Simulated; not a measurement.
V (bcc (W type)): measured values beside static-lattice DFT from the program (plane waves, PAW), each functional on its own relaxed cell.

Basis and source of the measured values:
- a, V: static lattice; 0 K; static lattice: zero-point anharmonic expansion removed; as given in Daniel Mejia-Rodriguez, S. B. Trickey, Physical review. B. (2018), arXiv:1807.09216
- B₀: static lattice; 0 K; corrected for temperature and zero-point phonon effects; as given in H. Levämäki, M. P. J. Punkkinen, K. Kokko et al., Physical Review B (2014), arXiv:1402.3671
- C11, C12, C44: 0 K or low temperature; 0 K; extrapolated to 0 K; zero-point effects included; as given in Rui Wang, Xiaoxiao Ma, Linfeng Zhang et al., Physical Review Materials (2022), arXiv:2209.12322

```
quantity     measured    LDA    PBE  PBE+D3(BJ)  PBEsol  r²SCAN  r²SCAN+D4
-----------  --------  -----  -----  ----------  ------  ------  ---------
a (Å)               ?  2.926  2.997       2.950   2.958   2.984      2.978
V (Å³/atom)         ?  12.52  13.45       12.84   12.94   13.28      13.20
B₀ (GPa)            ?    210    182         198     197       –        194
C11 (GPa)           ?    314    267         295     293       –        282
C12 (GPa)           ?    158    140         151     150       –        153
C44 (GPa)           ?   11.4   23.1        24.3    21.6       –       15.1
```

Complete the blanks.


- a (Å), measured: 3.021
- V (Å³/atom), measured: 13.79
- B₀ (GPa), measured: 161
- C11 (GPa), measured: 232
- C12 (GPa), measured: 119
- C44 (GPa), measured: 46.0

Errors where the measurement is reduced to the static lattice: a: LDA -3.1 %, PBE -0.8 %, PBE+D3(BJ) -2.3 %, PBEsol -2.1 %, r²SCAN -1.2 %, r²SCAN+D4 -1.4 %; V: LDA -9.1 %, PBE -2.4 %, PBE+D3(BJ) -6.8 %, PBEsol -6.1 %, r²SCAN -3.6 %, r²SCAN+D4 -4.2 %; B₀: LDA 30.3 %, PBE 13.0 %, PBE+D3(BJ) 23.0 %, PBEsol 22.2 %, r²SCAN+D4 20.7 %.

Where the basis is not the static lattice, differences also hold thermal and zero-point effects, which the calculations leave out.

Began spin-polarised and lost the moments: V, bcc (W type) with LDA; V, bcc (W type) with PBE; V, bcc (W type) with PBE+D3(BJ); V, bcc (W type) with PBEsol; V, bcc (W type) with r²SCAN; V, bcc (W type) with r²SCAN+D4. All cells were relaxed under the symmetry of their starts (and spin orders); stability against distortions was not tested throughout.

Potentials: the earlier of the program's two PAW sets. The files were generated under PBE; for other functionals the program regenerates the frozen cores, and for LDA and PBEsol the local potential too.

The program is a plane-wave DFT code.
